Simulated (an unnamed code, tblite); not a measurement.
**The cluster Hg₂O₂: which spin state is lowest**

Is the singlet the ground state of the cluster Hg₂O₂? Other spin states are computed and compared level by level.

Computed with the unnamed code, Gaussian basis. Level: as each input shows.

Levels to be run: triplet, relaxed (GFN1-xTB, GFN2-xTB, PBE0-D4/def2-TZVP, PBE-D4/def2-TZVP, r2SCAN-D4/def2-TZVP, BLYP-D4/def2-TZVP, r2SCAN0-D4/def2-TZVP, revPBE-D4/def2-TZVP, B2PLYP/def2-TZVP, ωB97M-V/def2-TZVP, RPA/def2-TZVP); quintet, relaxed (GFN1-xTB, GFN2-xTB, PBE0-D4/def2-TZVP, PBE-D4/def2-TZVP, r2SCAN-D4/def2-TZVP, BLYP-D4/def2-TZVP, r2SCAN0-D4/def2-TZVP, revPBE-D4/def2-TZVP, B2PLYP/def2-TZVP, ωB97M-V/def2-TZVP, RPA/def2-TZVP); broken-symmetry singlet, at the geometry of the singlet (PBE0-D4/def2-TZVP, PBE-D4/def2-TZVP, r2SCAN-D4/def2-TZVP); the singlet's energies come from earlier runs.

2 further runs of the same task are left out: 1 that didn't finish, 1 set aside as unsound or not needed. Runs told in other sessions of the task aren't counted.

## 1. The geometry

The geometry is that of the singlet, from an earlier relaxation (PBE0-D4/def2-TZVP). At that level it is the lowest of the isomers that a small search found.

4 atoms, charge 0, spin multiplicity 1.

Atoms are counted from 1 here; the program's logs count them from 0.

Bond lengths: Hg1–O3 2.237 Å, Hg1–O4 2.238 Å, Hg2–O3 2.238 Å, Hg2–O4 2.237 Å. Angles: O3–Hg1–O4 41.7°, O3–Hg2–O4 41.7°, Hg1–O3–Hg2 138.3°, Hg1–O4–Hg2 138.3°.

Hg takes a core potential in the def2 sets. No spin-orbit coupling is included.

## 2. Relaxing the triplet

in.yaml reads:

```yaml
crystal:
  periodic: [false, false, false]
  atoms:
    - {symbol: Hg, position_ang: [-1.845614, 0.162996, -0.969755]}
    - {symbol: Hg, position_ang: [1.845672, -0.163140, 0.969564]}
    - {symbol: O, position_ang: [0.373867, 0.145121, -0.687578]}
    - {symbol: O, position_ang: [-0.373925, -0.144977, 0.687769]}
basis:
  gaussian: {orbitals: def2-TZVP}
magnetization: {spin_polarized: true, initial_magnetization: 2}
hamiltonian: {xc: pbe0, dispersion: d4}
scf: {lower_state_search: "off"}
output: {orbitals: {seedname: orbitals}}
relax: {f_tol: 0.02, max_steps: 100}
```

The run is started by

```
> dft run in.yaml --threads 4 --pin off --events-out ev --progress --plain --max-ram 3916MiB
```

The log of the run (excerpt; [...] marks lines left out):

```text
Functional definition: PBE0
  name "PBE0"
  cite "Adamo & Barone, J. Chem. Phys. 110, 6158 (1999) doi:10.1063/1.478522"
  cite "Perdew, Burke & Ernzerhof, Phys. Rev. Lett. 77, 3865 (1996) doi:10.1103/PhysRevLett.77.3865"
  parent pbe
[...]
1190 factors; their error is unknown
[...]
mean field -12438.78031755 eV, -457.1167453620 hartree, gradient 1.6e-6 eV, S^2 2.018136; 0 other end points of the search recorded, 0 dependent functions left out
[...]
reference -12438.78034936 eV, -457.1167465308 hartree; 29, 27 occupied and 119, 121 virtual orbitals, 1190 factors
[...]
relax step  12: F+E_penalty+E_count = -12442.88604495 eV  Δ(F+E_penalty+E_count) = -6.431e-4 eV  max|allowed force component| = 2.523e-3 eV/Å  Δτ_max = 0.0542 Å  (24 SCF iters, accepted)
Total energy: -12442.88607944 eV, -457.2676293282 hartree
Atom 0 at    -3.540067     0.136992    -1.116193 Å, force    -0.002072    -0.000042    -0.000316 eV/Å
Atom 1 at     2.906753    -0.432695     2.271290 Å, force     0.001408    -0.000351     0.001520 eV/Å
Atom 2 at     0.597533     0.232231    -1.096858 Å, force     0.001344     0.000415    -0.002523 eV/Å
Atom 3 at     0.035781     0.063473    -0.058239 Å, force    -0.000680    -0.000022     0.001319 eV/Å
Dipole moment:    -0.000086     0.000488     0.000258 e Å
Checks for a lower state left out: stability, starts, cluster_reference, orbital_swaps, neighbouring_geometries, increment
```

It took 13 s on 4 threads of AMD EPYC 9R45, shared host; peak memory 0.62 GiB.

Step by step:

```
step  energy from step 1 (eV)  largest force component (eV/Å)
   1                   0.0000                          3.1029
   2                  -0.9920                          2.1156
   3                  -1.5004                          4.3834
   4                  -3.0586                          1.3880
   5                  -3.4621                          2.5141
   6                  -3.7353                          0.4973
   7                  -3.8809                          0.5411
   8                  -3.9574                          0.1867
   9                  -3.9921                          0.1502
  10                  -4.0030                          0.0238
  11                  -4.0063                          0.0107
  12                  -4.0069                          0.0025
```

The force was under the threshold of 0.02 eV/Å already at step 11, but the program went on to step 12.

Distances of close pairs at the start and the end, largest changes first:

```
  bond  before (Å)  after (Å)  change (Å)
Hg1–O3       2.237      4.139      +1.901
Hg2–O3       2.238      4.138      +1.900
Hg2–O4       2.237      3.730      +1.493
Hg1–O4       2.238      3.730      +1.492
 O3–O4       1.592      1.193      -0.399
```

Contacts that opened: Hg1–O3 2.24 to 4.14 Å, Hg1–O4 2.24 to 3.73 Å, Hg2–O3 2.24 to 4.14 Å, Hg2–O4 2.24 to 3.73 Å.

## 3. Triplet, first pass, PBE0-D4/def2-SVP

start.molden holds the orbitals of an earlier run on this state, given as this run's starting guess.

in.yaml reads:

```yaml
crystal:
  periodic: [false, false, false]
  atoms:
    - {symbol: Hg, position_ang: [-3.540067, 0.136992, -1.116193]}
    - {symbol: Hg, position_ang: [2.906753, -0.432695, 2.271290]}
    - {symbol: O, position_ang: [0.597533, 0.232231, -1.096858]}
    - {symbol: O, position_ang: [0.035781, 0.063473, -0.058239]}
basis:
  gaussian: {orbitals: def2-SVP, initial_orbitals: start.molden}
magnetization: {spin_polarized: true, initial_magnetization: 2}
hamiltonian: {xc: pbe0, dispersion: d4}
output: {orbitals: {seedname: orbitals}}
```

The command is unchanged.

The log of the run (excerpt; [...] marks lines left out):

```text
Functional definition: PBE0
  name "PBE0"
  cite "Adamo & Barone, J. Chem. Phys. 110, 6158 (1999) doi:10.1063/1.478522"
  cite "Perdew, Burke & Ernzerhof, Phys. Rev. Lett. 77, 3865 (1996) doi:10.1103/PhysRevLett.77.3865"
  parent pbe
[...]
911 factors; integrals over basis functions are off by at most 9.9e-4 eV
[...]
mean field -12437.63043696 eV, -457.0744880296 hartree, gradient 3.0e-5 eV, S^2 2.007708; 1 other end points of the search recorded, 0 dependent functions left out
reference -12437.63047132 eV, -457.0744892924 hartree; 29, 27 occupied and 63, 65 virtual orbitals, 911 factors
Total energy: -12437.68329735 eV, -457.0764306130 hartree
```

It took 0.75 s on 4 threads of AMD EPYC 9R45, shared host.

HOMO -7.49 eV, LUMO -2.74 eV (over both spins); ⟨S²⟩ 2.008 (pure: 2.00).

## 4. Triplet, GFN1-xTB

Tight binding, by tblite at 300 K electronic temperature and without a spin-polarisation term:

```python
tblite.interface.Calculator('GFN1-xTB', numbers, positions, charge=0, uhf=2).singlepoint()
```

Energy -298.1096 eV.

## 5. Triplet, GFN2-xTB

Tight binding, by tblite at 300 K electronic temperature and without a spin-polarisation term:

```python
tblite.interface.Calculator('GFN2-xTB', numbers, positions, charge=0, uhf=2).singlepoint()
```

Energy -261.4504 eV.

## 6. Triplet, PBE0-D4/def2-TZVP

Edit in.yaml of step 3 so:

```diff
@@ -8,5 +8,6 @@
 basis:
-  gaussian: {orbitals: def2-SVP, initial_orbitals: start.molden}
+  gaussian: {orbitals: def2-TZVP, initial_orbitals: start.molden}
 magnetization: {spin_polarized: true, initial_magnetization: 2}
 hamiltonian: {xc: pbe0, dispersion: d4}
+scf: {omitted_lower_state_checks: [starts]}
 output: {orbitals: {seedname: orbitals}}
```

Same command.

The log of the run (excerpt; [...] marks lines left out):

```text
Functional definition: PBE0
  name "PBE0"
  cite "Adamo & Barone, J. Chem. Phys. 110, 6158 (1999) doi:10.1063/1.478522"
  cite "Perdew, Burke & Ernzerhof, Phys. Rev. Lett. 77, 3865 (1996) doi:10.1103/PhysRevLett.77.3865"
  parent pbe
[...]
1190 factors; their error is unknown
[...]
mean field -12442.83322010 eV, -457.2656867834 hartree, gradient 1.3e-5 eV, S^2 2.009724; 0 other end points of the search recorded, 0 dependent functions left out
reference -12442.83325455 eV, -457.2656880495 hartree; 29, 27 occupied and 119, 121 virtual orbitals, 1190 factors
Total energy: -12442.88608057 eV, -457.2676293700 hartree
Checks for a lower state left out: starts
```

Run time: 0.85 s. Hardware: 4 threads of AMD EPYC 9R45, shared host.

Report: HOMO -7.50 eV, LUMO -2.81 eV (over both spins); ⟨S²⟩ 2.010 (pure: 2.00).

## 7. Triplet, PBE-D4/def2-TZVP

Edit in.yaml of step 6 so:

```diff
@@ -10,3 +10,3 @@
 magnetization: {spin_polarized: true, initial_magnetization: 2}
-hamiltonian: {xc: pbe0, dispersion: d4}
+hamiltonian: {xc: pbe, dispersion: d4}
 scf: {omitted_lower_state_checks: [starts]}
```

Launched as before.

The log of the run (excerpt; [...] marks lines left out):

```text
Functional definition: PBE
  name "PBE"
  cite "Perdew, Burke & Ernzerhof, Phys. Rev. Lett. 77, 3865 (1996) doi:10.1103/PhysRevLett.77.3865"
  parent pbe
[...]
1082 factors; their error is unknown
[...]
mean field -12445.45624602 eV, -457.3620812082 hartree, gradient 2.2e-5 eV, S^2 2.004381; 0 other end points of the search recorded, 0 dependent functions left out
reference -12445.45629275 eV, -457.3620829251 hartree; 29, 27 occupied and 119, 121 virtual orbitals, 1082 factors
Total energy: -12445.51347216 eV, -457.3641842299 hartree
Checks for a lower state left out: starts
```

Run time: 0.6 s. Hardware: 4 threads of AMD EPYC 9R45, shared host.

HOMO -6.57 eV, LUMO -4.35 eV (over both spins); ⟨S²⟩ 2.004 (pure: 2.00).

## 8. Triplet, r2SCAN-D4/def2-TZVP

Edit in.yaml of step 7 so:

```diff
@@ -10,3 +10,3 @@
 magnetization: {spin_polarized: true, initial_magnetization: 2}
-hamiltonian: {xc: pbe, dispersion: d4}
+hamiltonian: {xc: r2scan, dispersion: d4}
 scf: {omitted_lower_state_checks: [starts]}
```

Launched as before.

The log of the run (excerpt; [...] marks lines left out):

```text
Functional definition: r2SCAN
  name "r2SCAN"
  cite "Furness, Kaplan, Ning, Perdew & Sun, J. Phys. Chem. Lett. 11, 8208 (2020) doi:10.1021/acs.jpclett.0c02405"
  cite "Furness, Kaplan, Ning, Perdew & Sun, J. Phys. Chem. Lett. 11, 9248 (2020) doi:10.1021/acs.jpclett.0c03077"
  parent r2scan
[...]
1082 factors; their error is unknown
[...]
mean field -12449.01069591 eV, -457.4927048323 hartree, gradient 1.5e-5 eV, S^2 2.009875; 0 other end points of the search recorded, 0 dependent functions left out
reference -12449.01071594 eV, -457.4927055681 hartree; 29, 27 occupied and 119, 121 virtual orbitals, 1082 factors
Total energy: -12449.02863362 eV, -457.4933640310 hartree
Checks for a lower state left out: starts
```

It took 1.3 s on 4 threads of AMD EPYC 9R45, shared host.

From the report: HOMO -6.94 eV, LUMO -3.92 eV (over both spins); ⟨S²⟩ 2.010 (pure: 2.00).

## 9. Triplet, BLYP-D4/def2-TZVP

Edit in.yaml of step 8 so:

```diff
@@ -10,3 +10,3 @@
 magnetization: {spin_polarized: true, initial_magnetization: 2}
-hamiltonian: {xc: r2scan, dispersion: d4}
+hamiltonian: {xc: {name: BLYP}, dispersion: d4}
 scf: {omitted_lower_state_checks: [starts]}
```

Launched as before.

The log of the run (excerpt; [...] marks lines left out):

```text
Functional definition: BLYP
  name "BLYP"
  cite "Becke, Phys. Rev. A 38, 3098 (1988) doi:10.1103/PhysRevA.38.3098"
  cite "Lee, Yang & Parr, Phys. Rev. B 37, 785 (1988) doi:10.1103/PhysRevB.37.785"
[...]
1082 factors; their error is unknown
[...]
mean field -12446.43431589 eV, -457.3980246127 hartree, gradient 8.4e-6 eV, S^2 2.004947; 0 other end points of the search recorded, 0 dependent functions left out
reference -12446.43469137 eV, -457.3980384116 hartree; 29, 27 occupied and 119, 121 virtual orbitals, 1082 factors
Total energy: -12446.54740446 eV, -457.4021805410 hartree
Checks for a lower state left out: starts
```

Wall time 0.75 s (4 threads of AMD EPYC 9R45, shared host).

From the report: HOMO -6.54 eV, LUMO -4.35 eV (over both spins); ⟨S²⟩ 2.005 (pure: 2.00).

## 10. Triplet, r2SCAN0-D4/def2-TZVP

Edit in.yaml of step 9 so:

```diff
@@ -10,3 +10,3 @@
 magnetization: {spin_polarized: true, initial_magnetization: 2}
-hamiltonian: {xc: {name: BLYP}, dispersion: d4}
+hamiltonian: {xc: {name: r2SCAN0}, dispersion: d4}
 scf: {omitted_lower_state_checks: [starts]}
```

Launched as before.

The log of the run (excerpt; [...] marks lines left out):

```text
Functional definition: r2SCAN0
  name "r2SCAN0"
  cite "Bursch, Neugebauer, Ehlert & Grimme, J. Chem. Phys. 156, 134105 (2022) doi:10.1063/5.0086040"
  cite "Furness, Kaplan, Ning, Perdew & Sun, J. Phys. Chem. Lett. 11, 8208 (2020) doi:10.1021/acs.jpclett.0c02405"
  cite "Furness, Kaplan, Ning, Perdew & Sun, J. Phys. Chem. Lett. 11, 9248 (2020) doi:10.1021/acs.jpclett.0c03077"
  parent r2scan
[...]
1190 factors; their error is unknown
[...]
mean field -12445.04580077 eV, -457.3469976235 hartree, gradient 2.4e-5 eV, S^2 2.015487; 0 other end points of the search recorded, 0 dependent functions left out
reference -12445.04581606 eV, -457.3469981850 hartree; 29, 27 occupied and 119, 121 virtual orbitals, 1190 factors
Total energy: -12445.06752576 eV, -457.3477960018 hartree
Checks for a lower state left out: starts
```

It took 1.4 s on 4 threads of AMD EPYC 9R45, shared host.

From the report: HOMO -7.73 eV, LUMO -2.50 eV (over both spins); ⟨S²⟩ 2.015 (pure: 2.00).

## 11. Triplet, revPBE-D4/def2-TZVP

Edit in.yaml of step 10 so:

```diff
@@ -10,3 +10,3 @@
 magnetization: {spin_polarized: true, initial_magnetization: 2}
-hamiltonian: {xc: {name: r2SCAN0}, dispersion: d4}
+hamiltonian: {xc: {name: revPBE}, dispersion: d4}
 scf: {omitted_lower_state_checks: [starts]}
```

The command is unchanged.

The log of the run (excerpt; [...] marks lines left out):

```text
Functional definition: revPBE
  name "revPBE"
  cite "Zhang & Yang, Phys. Rev. Lett. 80, 890 (1998) doi:10.1103/PhysRevLett.80.890"
  cite "Perdew, Burke & Ernzerhof, Phys. Rev. Lett. 77, 3865 (1996) doi:10.1103/PhysRevLett.77.3865"
[...]
1082 factors; their error is unknown
[...]
mean field -12451.08226914 eV, -457.5688337441 hartree, gradient 9.1e-6 eV, S^2 2.004664; 0 other end points of the search recorded, 0 dependent functions left out
reference -12451.08232774 eV, -457.5688358978 hartree; 29, 27 occupied and 119, 121 virtual orbitals, 1082 factors
Total energy: -12451.21150368 eV, -457.5735830260 hartree
Checks for a lower state left out: starts
```

Run time: 0.65 s. Hardware: 4 threads of AMD EPYC 9R45, shared host.

HOMO -6.49 eV, LUMO -4.22 eV (over both spins); ⟨S²⟩ 2.005 (pure: 2.00).

## 12. Triplet, B2PLYP/def2-TZVP

Edit in.yaml of step 11 so:

```diff
@@ -10,4 +10,3 @@
 magnetization: {spin_polarized: true, initial_magnetization: 2}
-hamiltonian: {xc: {name: revPBE}, dispersion: d4}
+hamiltonian: {xc: {name: B2PLYP}}
 scf: {omitted_lower_state_checks: [starts]}
-output: {orbitals: {seedname: orbitals}}
```

The command is unchanged.

The log of the run (excerpt; [...] marks lines left out):

```text
Functional definition: B2PLYP
  name "B2PLYP"
  cite "Grimme, J. Chem. Phys. 124, 034108 (2006) doi:10.1063/1.2148954"
  cite "Becke, Phys. Rev. A 38, 3098 (1988) doi:10.1103/PhysRevA.38.3098"
  cite "Lee, Yang & Parr, Phys. Rev. B 37, 785 (1988) doi:10.1103/PhysRevB.37.785"
[...]
1159 factors; integrals over basis functions are off by at most 8.6e-4 eV
[...]
mean field -12422.81850868 eV, -456.5301597051 hartree, gradient 2.3e-6 eV, S^2 2.020115; 0 other end points of the search recorded, 0 dependent functions left out
2 core orbitals not correlated: weight in the atoms' cores, before any rotation towards them, 1.000 or more for the frozen orbitals, at most 0.000 for the correlated occupied ones
reference -12422.81868540 eV, -456.5301661996 hartree; 27, 25 occupied and 119, 121 virtual orbitals, 1159 factors
second order -42.97409729 eV of doubles, -0.00000000 eV of singles
Total energy: -12434.42169167 eV, -456.9565688151 hartree
Checks for a lower state left out: starts
```

Wall time 1.4 s (4 threads of AMD EPYC 9R45, shared host).

From the report: ⟨S²⟩ 2.020 (pure: 2.00).

[end of part 1 of 3]
